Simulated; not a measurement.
**AlBHF+ (doublet): correlated methods under varied settings**

Aim: run AlBHF+ (doublet) at one geometry under a spread of methods and options, and see what each costs and gives.

Method: the settings change from run to run; program: unnamed code, Gaussian basis.

26 further runs of the same task are left out: 9 that didn't finish, 17 set aside as unsound or not needed.

**1. What is computed**

The geometry is a PBE0/def2-TZVP stationary point (not a proven minimum) of the parent state, kept for this charge and spin.

4 atoms, charge 1, spin multiplicity 2.

Atoms are counted from 1 here; the program's logs count them from 0.

Bond lengths: Al1–B2 2.110 Å, B2–F3 1.327 Å, B2–H4 1.205 Å. Angles: Al1–B2–F3 126.1°, Al1–B2–H4 112.4°, F3–B2–H4 121.5°.

**2. HF/cc-pVDZ**

Contents of in.yaml:

```yaml
crystal:
  periodic: [false, false, false]
  atoms:
    - {symbol: Al, position_ang: [0.000000, -0.075183, 1.427166]}
    - {symbol: B, position_ang: [0.000000, 0.523760, -0.596061]}
    - {symbol: F, position_ang: [0.000000, -0.282645, -1.649481]}
    - {symbol: H, position_ang: [0.000000, 1.722317, -0.719901]}
basis:
  gaussian: {orbitals: cc-pVDZ}
total_charge: 1
magnetization: {spin_polarized: true, initial_magnetization: 1}
hamiltonian: {xc: hf}
scf: {lower_state_search: off}
output: {forces: true, orbitals: {seedname: orbitals}}
```

The run is started by

```bash
dft run in.yaml --threads 1 --pin off --events-out ev --progress --plain --max-ram 2393MiB
```

What it wrote:

```text
Functional definition: HF
  name "HF"
  cite "Fock, Z. Phys. 61, 126 (1930) doi:10.1007/BF01340294"
  parent pbe
  exchange = exact_x
  correlation = 0
these checks for a lower state are left out or cut short: stability, starts, cluster_reference, orbital_swaps, neighbouring_geometries, increment
484 factors; integrals over basis functions are off by at most 1.3e-3 eV
mean field evaluation 1: about -9962.9194 eV, gradient 3.9e1 eV
mean field evaluation 2: about -9963.0036 eV, gradient 3.9e1 eV
mean field evaluation 4: about -9969.1200 eV, gradient 2.8e0 eV
mean field evaluation 8: about -9969.2747 eV, gradient 4.2e-1 eV
mean field evaluation 16: about -9969.2810 eV, gradient 5.8e-6 eV
mean field -9969.28104538 eV, -366.3643209962 hartree, gradient 5.8e-6 eV, S^2 0.779269; 0 other end points of the search recorded, 0 dependent functions left out
the calculation of the forces begins
reference -9969.28104538 eV, -366.3643209962 hartree; 14, 13 occupied and 37, 38 virtual orbitals, 484 factors
Total energy: -9969.28104538 eV, -366.3643209962 hartree
Atom 0 at     0.000000    -0.075183     1.427166 Å, force    -0.000000    -0.718548     1.636362 eV/Å
Atom 1 at     0.000000     0.523760    -0.596061 Å, force    -0.000000     0.293311    -3.074220 eV/Å
Atom 2 at     0.000000    -0.282645    -1.649481 Å, force     0.000000     0.672760     1.433992 eV/Å
Atom 3 at     0.000000     1.722317    -0.719901 Å, force     0.000000    -0.247524     0.003866 eV/Å
Dipole moment:     0.000000     0.123634     1.224851 e Å
Checks for a lower state left out: stability, starts, cluster_reference, orbital_swaps, neighbouring_geometries, increment
```

Wall time 0.49 s (1 thread of Arm Neoverse V1, shared host).

From the report: ⟨S²⟩ of the determinant 0.779 (pure doublet: 0.75).

**3. HF/STO-3G**

Edit in.yaml of step 2 so:

```diff
@@ -8,7 +8,6 @@
 basis:
-  gaussian: {orbitals: cc-pVDZ}
+  gaussian: {orbitals: STO-3G}
 total_charge: 1
-magnetization: {spin_polarized: true, initial_magnetization: 1}
+magnetization: {spin_polarized: false, initial_magnetization: 1}
 hamiltonian: {xc: hf}
-scf: {lower_state_search: off}
-output: {forces: true, orbitals: {seedname: orbitals}}
+output: {orbitals: {seedname: orbitals}}
```

Launched as before.

What it wrote:

```text
Functional definition: HF
  name "HF"
  cite "Fock, Z. Phys. 61, 126 (1930) doi:10.1007/BF01340294"
  parent pbe
  exchange = exact_x
  correlation = 0
242 factors; integrals over basis functions are off by at most 1.0e-4 eV
mean field evaluation 1: about -9842.0724 eV, gradient 2.8e1 eV
mean field evaluation 2: about -9842.1177 eV, gradient 2.8e1 eV
mean field evaluation 4: about -9846.3250 eV, gradient 3.6e0 eV
mean field evaluation 8: about -9846.4994 eV, gradient 8.2e-2 eV
mean field evaluation 16: about -9774.2647 eV, gradient 7.2e1 eV
mean field -9846.49431758 eV, -361.8519919774 hartree, gradient 2.5e-5 eV, S^2 0.750000; 0 other end points of the search recorded, 0 dependent functions left out
reference -9846.49431758 eV, -361.8519919774 hartree; 14, 13 occupied and 6, 7 virtual orbitals, 242 factors
Total energy: -9846.49431758 eV, -361.8519919774 hartree
```

It took 0.15 s on 1 thread of Arm Neoverse V1, shared host.

**4. CISDT/STO-3G**

Edit in.yaml of step 3 so:

```diff
@@ -11,3 +11,4 @@
 magnetization: {spin_polarized: false, initial_magnetization: 1}
-hamiltonian: {xc: hf}
-output: {orbitals: {seedname: orbitals}}
+correlation: {active_space: {ras: {orbitals: [6, 1, 6], electrons: 13, max_holes: 3, max_particles: 3}, fixed_orbitals: true}}
+accuracy: high
+scf: {lower_state_search: off}
```

Same command.

What it wrote:

```text
Functional definition: HF
  name "HF"
  cite "Fock, Z. Phys. 61, 126 (1930) doi:10.1007/BF01340294"
  parent pbe
  exchange = exact_x
  correlation = 0
these checks for a lower state are left out or cut short: stability, starts, cluster_reference, orbital_swaps, neighbouring_geometries, increment
349 factors; integrals over basis functions are off by at most 3.0e-8 eV
mean field evaluation 1: about -9842.0694 eV, gradient 2.8e1 eV
mean field evaluation 2: about -9842.1181 eV, gradient 2.8e1 eV
mean field evaluation 4: about -9846.3251 eV, gradient 3.6e0 eV
mean field evaluation 8: about -9846.4998 eV, gradient 8.2e-2 eV
mean field evaluation 16: about -9846.4944 eV, gradient 2.1e-8 eV
mean field -9846.49441552 eV, -361.8519955766 hartree, gradient 2.1e-8 eV, S^2 0.750000; 0 other end points of the search recorded, 0 dependent functions left out
reference -9846.49441552 eV, -361.8519955766 hartree; 14, 13 occupied and 6, 7 virtual orbitals, 349 factors
state -9849.58113898 eV, -361.9654305718 hartree
Total energy: -9849.58113898 eV, -361.9654305718 hartree
Checks for a lower state left out: stability, starts, cluster_reference, orbital_swaps, neighbouring_geometries, increment
```

It took 1.1 s on 1 thread of Arm Neoverse V1, shared host.

From the report: 20,990 determinants.

**5. BCCD on UHF/def2-SVP**

Contents of in.yaml:

```yaml
crystal:
  periodic: [false, false, false]
  atoms:
    - {symbol: Al, position_ang: [0.000000, -0.075183, 1.427166]}
    - {symbol: B, position_ang: [0.000000, 0.523760, -0.596061]}
    - {symbol: F, position_ang: [0.000000, -0.282645, -1.649481]}
    - {symbol: H, position_ang: [0.000000, 1.722317, -0.719901]}
basis:
  gaussian: {orbitals: def2-SVP}
total_charge: 1
magnetization: {spin_polarized: true, initial_magnetization: 1}
correlation: {method: bccd, electrons: outside_noble_gas}
output: {forces: true}
```

The command is unchanged.

What it wrote, cut to the lines that bear on the results:

```text
Functional definition: HF
  name "HF"
  cite "Fock, Z. Phys. 61, 126 (1930) doi:10.1007/BF01340294"
  parent pbe
[...]
480 factors; integrals over basis functions are off by at most 1.4e-3 eV
[...]
mean field -9964.23250118 eV, -366.1787904188 hartree, gradient 2.9e-6 eV, S^2 0.779265; 5 other end points of the search recorded, 0 dependent functions left out
determinant -9964.23250118 eV, -366.1787904188 hartree, with singles and doubles -9972.61200202 eV, -366.4867313951 hartree
determinant -9962.20482023 eV, -366.1042745185 hartree, with singles and doubles -9970.70955310 eV, -366.4168176868 hartree
determinant -9961.83664744 eV, -366.0907444181 hartree, with singles and doubles -9970.75229773 eV, -366.4183885228 hartree
determinant -9961.67404315 eV, -366.0847688207 hartree, with singles and doubles -9969.86847138 eV, -366.3859085038 hartree
7 core orbitals not correlated: weight in the atoms' cores, before any rotation towards them, 1.000 or more for the frozen orbitals, at most 0.000 for the correlated occupied ones
reference -9964.23250118 eV, -366.1787904188 hartree; 7, 6 occupied and 37, 38 virtual orbitals, 480 factors
second order -7.75111356 eV of doubles, -0.00000000 eV of singles
cycle   1  -8.35093265 eV  change    2.9e-2 eV  update   1.4e-2
[...]
cycle  14  -8.34975085 eV  change   -2.3e-7 eV  update   5.7e-7
[...]
Total energy: -9972.58225202 eV, -366.4856381028 hartree
Atom 0 at     0.000000    -0.075183     1.427166 Å, force     0.000000    -0.660780     1.579675 eV/Å
Atom 1 at     0.000000     0.523760    -0.596061 Å, force     0.000000    -0.111017    -3.149212 eV/Å
Atom 2 at     0.000000    -0.282645    -1.649481 Å, force     0.000000     0.756065     1.531379 eV/Å
Atom 3 at     0.000000     1.722317    -0.719901 Å, force     0.000000     0.015732     0.038158 eV/Å
Dipole moment:    -0.000000     0.102572     1.099109 e Å
```

It took 9 s on 1 thread of Arm Neoverse V1, shared host.

From the report: ⟨S²⟩ of the determinant 0.779 (pure doublet: 0.75); correlation -8.3498 eV; largest double amplitude 0.07.

**6. CISD/cc-pVDZ**

Contents of in.yaml:

```yaml
crystal:
  periodic: [false, false, false]
  atoms:
    - {symbol: Al, position_ang: [0.000000, -0.075183, 1.427166]}
    - {symbol: B, position_ang: [0.000000, 0.523760, -0.596061]}
    - {symbol: F, position_ang: [0.000000, -0.282645, -1.649481]}
    - {symbol: H, position_ang: [0.000000, 1.722317, -0.719901]}
basis:
  gaussian: {orbitals: cc-pVDZ}
total_charge: 1
magnetization: {spin_polarized: false, initial_magnetization: 1}
correlation: {active_space: {ras: {orbitals: [13, 1, 37], electrons: 27, max_holes: 2, max_particles: 2}, fixed_orbitals: true}}
```

Launched as before.

What it wrote:

```text
Functional definition: HF
  name "HF"
  cite "Fock, Z. Phys. 61, 126 (1930) doi:10.1007/BF01340294"
  parent pbe
  exchange = exact_x
  correlation = 0
484 factors; integrals over basis functions are off by at most 1.3e-3 eV
mean field evaluation 1: about -9962.9726 eV, gradient 5.5e1 eV
mean field evaluation 2: about -9963.0554 eV, gradient 5.4e1 eV
mean field evaluation 4: about -9968.9661 eV, gradient 3.7e0 eV
mean field evaluation 8: about -9969.1143 eV, gradient 6.4e-1 eV
mean field evaluation 16: about -9969.1412 eV, gradient 1.4e-5 eV
mean field evaluation 32: about -9966.9205 eV, gradient 1.7e-2 eV
mean field -9969.14116897 eV, -366.3591806329 hartree, gradient 2.8e-6 eV, S^2 0.750000; 2 other end points of the search recorded, 0 dependent functions left out
reference -9969.14116897 eV, -366.3591806329 hartree; 14, 13 occupied and 37, 38 virtual orbitals, 484 factors
state -9977.20463787 eV, -366.6555076495 hartree
Total energy: -9977.20463787 eV, -366.6555076495 hartree
```

Run time: 79 s. Hardware: 1 thread of Arm Neoverse V1, shared host; peak memory 0.36 GiB.

From the report: 312,467 determinants.

**7. All runs side by side**

Where basis and cores are those of an earlier UCCSDT(Q)/cc-pVDZ run (-9977.9715 eV), and the state is the same kind, the miss against it is given.

| level | correlated | functions | energy (eV) | from UCCSDT(Q) (meV) | time |
| --- | --- | --- | --- | --- | --- |
| HF/cc-pVDZ |  | 51 | -9969.2810 | 8690.4 | 0.49 s |
| HF/STO-3G |  | 20 | -9846.4943 |  | 0.15 s |
| CISDT/STO-3G | outside noble gas | 20 | -9849.5811 |  | 1.1 s |
| BCCD on UHF/def2-SVP | outside noble gas | 51 | -9972.5823 |  | 9 s |
| CISD/cc-pVDZ | all | 51 | -9977.2046 |  | 79 s |

**8. Summary of results**

| quantity | value |
| --- | --- |
| runs | 5 |
| quickest | HF/STO-3G, 0.15 s |
| slowest | CISD/cc-pVDZ, 79 s |

What this shows: Total energies in different bases, with other cores or another treatment of relativity can't be set against each other. CISD/cc-pVDZ took 524 times as long as HF/STO-3G; the jobs differ in more than the method. Hartree-Fock, CASSCF and CASCI lack dynamic correlation by design.
